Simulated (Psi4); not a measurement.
**C2H6S (dimethyl sulfide): B3LYP/cc-pVDZ**

Aim: the vertical ionisation energy of C2H6S (dimethyl sulfide) at B3LYP/cc-pVDZ, from 2 runs. 

The results are computed with Psi4 1.11.

1 further run of the same task is left out (set aside as unsound or not needed).

**What was measured.**

From NIST CCCBDB, for the gas: dipole moment 1.5 D.

The results are compared with them further down.

## 1. The system as given

The species is C2H6S (9 atoms), meant as a singlet with charge 0. SMILES: `CSC`. Geometry: relaxed at PBE0-D4/def2-TZVP.

Bond lengths: C1–S2 1.795 Å, S2–C3 1.795 Å, C1–H4 1.092 Å, C1–H5 1.090 Å, C1–H6 1.092 Å, C3–H7 1.092 Å, C3–H8 1.090 Å, C3–H9 1.092 Å. Some angles: C1–S2–C3 99.4°, S2–C1–H4 111.2°, S2–C1–H5 107.2°, S2–C1–H6 111.2°, S2–C3–H7 111.2°, S2–C3–H8 107.2°, S2–C3–H9 111.2°, H4–C1–H5 108.7°, H4–C1–H6 109.7°, H5–C1–H6 108.7°.

## 2. A single-point energy at B3LYP/cc-pVDZ

File job.in:

```
memory 1.6 GB

molecule {
  0 1
  C     -0.474900     1.046900    -0.732500
  S      0.826500    -0.185400    -0.836000
  C      0.522600    -1.063400     0.700100
  H     -1.461300     0.579200    -0.706700
  H     -0.404700     1.666000    -1.627400
  H     -0.347400     1.684100     0.145100
  H     -0.474300    -1.508800     0.710500
  H      1.262800    -1.861300     0.767400
  H      0.639300    -0.403800     1.562500
  symmetry c1
}

set {
  basis                cc-pVDZ
  puream               true
  e_convergence        1e-09
  d_convergence        1e-08
  scf_type             pk
  dft_radial_points    99
  dft_spherical_points 590
}

e_tot, wfn = energy("b3lyp", return_wfn=True)
oeprop(wfn, "DIPOLE", "QUADRUPOLE", "MAYER_INDICES")
```

The run is started by

```sh
$ psi4 -i job.in -o job.out -n 1
```

job.out:

```text
[...]
  Running in c1 symmetry.
[...]
  Nuclear repulsion =  111.397065897572247
[...]
  Multiplicity = 1
[...]
  Nalpha       = 17
  Nbeta        = 17
[...]
    Number of basis functions: 76
[...]
   @RKS iter   1:  -477.74590200511955   -1.64866e-01   9.57858e-03 ADIIS/DIIS
[...]
   @RKS iter  11:  -478.02980529033357    2.84217e-13   1.46563e-09 DIIS
[...]
    Orbital Energies [Eh]
    ---------------------
    Doubly Occupied:
       1A    -88.860915     2A    -10.205973     3A    -10.205949
       4A     -7.923920     5A     -5.888550     6A     -5.884621
       7A     -5.877255     8A     -0.799935     9A     -0.705749
      10A     -0.594807    11A     -0.441044    12A     -0.438963
      13A     -0.424713    14A     -0.406633    15A     -0.362888
      16A     -0.310108    17A     -0.215091
[...]
  @RKS Final Energy:  -478.02980529033357
   => Energetics <=
    Nuclear Repulsion Energy =            111.3970658975722472
    One-Electron Energy =                -877.4087606662890266
    Two-Electron Energy =                 319.2987527435389552
    DFT Exchange-Correlation Energy =     -31.3168632651557459
    Empirical Dispersion Energy =           0.0000000000000000
    VV10 Nonlocal Energy =                  0.0000000000000000
    Total Energy =                       -478.0298052903335702
[...]
 Multipole Moments:
 ------------------------------------------------------------------------------------
     Multipole            Electronic (a.u.)      Nuclear  (a.u.)        Total (a.u.)
 ------------------------------------------------------------------------------------
 L = 1.  Multiply by 2.5417464519 to convert [e a0] to [Debye]
 Dipole X            :          2.7057065           -3.1025308           -0.3968243
 Dipole Y            :         -0.5971402            0.6846892            0.0875490
 Dipole Z            :         -2.7635837            3.1688697            0.4052861
 Magnitude           :                                                    0.5739261
 L = 2.  Multiply by 1.3450342976 to convert [e a0^2] to [Debye ang]
 Quadrupole XX       :        -70.1014984           49.5904328          -20.5110655
 Quadrupole XY       :         40.8613586          -41.7679950           -0.9066364
[...]
```

Wall time 20 s (1 thread of AMD EPYC 7R43 (Zen 3), shared host); peak memory 0.9 GiB.

## 3. The doublet cation: energy and gradient at UB3LYP/cc-pVDZ

File c2h6s_ase.py:

```python
import numpy as np
from ase.calculators.psi4 import Psi4
from ase import Atoms

a = Atoms(['C', 'S', 'C', 'H', 'H', 'H', 'H', 'H', 'H'], positions=[
    [-0.474900, 1.046900, -0.732500],
    [0.826500, -0.185400, -0.836000],
    [0.522600, -1.063400, 0.700100],
    [-1.461300, 0.579200, -0.706700],
    [-0.404700, 1.666000, -1.627400],
    [-0.347400, 1.684100, 0.145100],
    [-0.474300, -1.508800, 0.710500],
    [1.262800, -1.861300, 0.767400],
    [0.639300, -0.403800, 1.562500],
])
calc = Psi4(atoms=a, method='b3lyp', basis='cc-pVDZ', memory='1600MB', num_threads=1, charge=1, multiplicity=2, label='psi4-calc', reference='uks')
calc.psi4.set_options({'puream': True, 'e_convergence': 1e-09, 'd_convergence': 1e-08, 'scf_type': 'pk', 'dft_radial_points': 99, 'dft_spherical_points': 590, 'maxiter': 200})
a.calc = calc

forces = a.get_forces()
print(f'energy: {a.get_potential_energy():.6f} eV')
print('forces / eV A^-1')
print(np.round(forces, 5))
```

The run is started by

```sh
$ python c2h6s_ase.py
```

psi4-calc.dat:

```text
[...]
  Running in c1 symmetry.
[...]
  Nuclear repulsion =  111.397065897572247
[...]
  Multiplicity = 2
[...]
  Nalpha       = 17
  Nbeta        = 16
[...]
    Number of basis functions: 76
[...]
   @UKS iter   1:  -477.45080622377918    1.30230e-01   9.39694e-03 ADIIS/DIIS
[...]
   @UKS iter  12:  -477.71449994922102   -1.25056e-11   5.69531e-09 DIIS
[...]
   @S^2 Observed:                7.533896223E-01
[...]
    Orbital Energies [Eh]
    ---------------------
    Alpha Occupied:
       1A    -89.207372     2A    -10.440925     3A    -10.440899
       4A     -8.266035     5A     -6.233645     6A     -6.225871
       7A     -6.221774     8A     -1.087964     9A     -0.945769
      10A     -0.858500    11A     -0.691754    12A     -0.676367
      13A     -0.675139    14A     -0.641531    15A     -0.602648
      16A     -0.585676    17A     -0.536816
    Alpha Virtual:
      18A     -0.203947    19A     -0.165605    20A     -0.132047
      21A     -0.087890    22A     -0.082416    23A     -0.065114
      24A     -0.057140    25A     -0.037924    26A      0.116970
[...]
  @UKS Final Energy:  -477.71449994922102
   => Energetics <=
    Nuclear Repulsion Energy =            111.3970658975722472
    One-Electron Energy =                -868.0545671653981117
    Two-Electron Energy =                 309.9943226610252509
    DFT Exchange-Correlation Energy =     -31.0513213424204295
    Empirical Dispersion Energy =           0.0000000000000000
    VV10 Nonlocal Energy =                  0.0000000000000000
    Total Energy =                       -477.7144999492210218
[...]
 Multipole Moments:
 ------------------------------------------------------------------------------------
     Multipole            Electronic (a.u.)      Nuclear  (a.u.)        Total (a.u.)
 ------------------------------------------------------------------------------------
 L = 1.  Multiply by 2.5417464519 to convert [e a0] to [Debye]
 Dipole X            :          2.7178171           -3.1025308           -0.3847137
 Dipole Y            :         -0.5997907            0.6846892            0.0848985
 Dipole Z            :         -2.7759400            3.1688697            0.3929297
 Magnitude           :                                                    0.5564227
[...]
  -Total Gradient:
     Atom            X                  Y                   Z
    ------   -----------------  -----------------  -----------------
       1       -0.003085377912    -0.007543899830     0.013792984810
       2        0.008805708823    -0.001948393925    -0.008992914763
       3       -0.011788661234     0.010801510523     0.001336100271
       4        0.005483315599     0.007584065941    -0.002307229167
       5       -0.001015316501    -0.003309689903     0.005617218131
       6       -0.003269768707    -0.001085888677    -0.008982579584
       7        0.009193546268    -0.000191633060     0.002980213822
       8       -0.004744368877     0.004575678795     0.000265691289
       9        0.000415362673    -0.008880522930    -0.003703808420
[...]
```

The script printed:

```text
energy: -12999.273668 eV
forces / eV A^-1
[[ 0.15866  0.38792 -0.70926]
 [-0.45281  0.10019  0.46243]
 [ 0.6062  -0.55544 -0.06871]
 [-0.28196 -0.38999  0.11864]
 [ 0.05221  0.17019 -0.28885]
 [ 0.16814  0.05584  0.4619 ]
 [-0.47275  0.00985 -0.15325]
 [ 0.24397 -0.23529 -0.01366]
 [-0.02136  0.45665  0.19046]]
```

Run time: 41 s. Hardware: 1 thread of AMD EPYC 7R43 (Zen 3), shared host; peak memory 0.95 GiB.

## 4. Results

Level: B3LYP/cc-pVDZ.

| quantity | value |
| --- | --- |
| singlet C2H6S: total energy | -478.02981 Eh |
| singlet C2H6S: dipole moment | 1.46 D |
| singlet C2H6S: HOMO energy | -5.85 eV |
| singlet C2H6S: LUMO energy | 1.30 eV |
| singlet C2H6S: HOMO–LUMO gap | 7.15 eV |
| doublet cation: total energy | -477.71450 Eh |
| doublet cation: HOMO energy (highest over α and β) | -14.61 eV |
| doublet cation: LUMO energy (lowest over α and β) | -11.26 eV |
| doublet cation: ⟨S²⟩ | 0.753 |
| doublet cation: largest force on an atom | 0.825 eV/Å |
| vertical ionisation energy (to the doublet cation) | 8.580 eV |

**Reading.** The vertical ionisation energy comes to 8.58 eV (828 kJ/mol). The negative HOMO energy of the first species, 5.85 eV, lies 2.73 eV below that difference. At B3LYP/cc-pVDZ: The measured dipole moment is 1.50 D (NIST CCCBDB); the computed value is 0.04 D (2.7 %) too low.
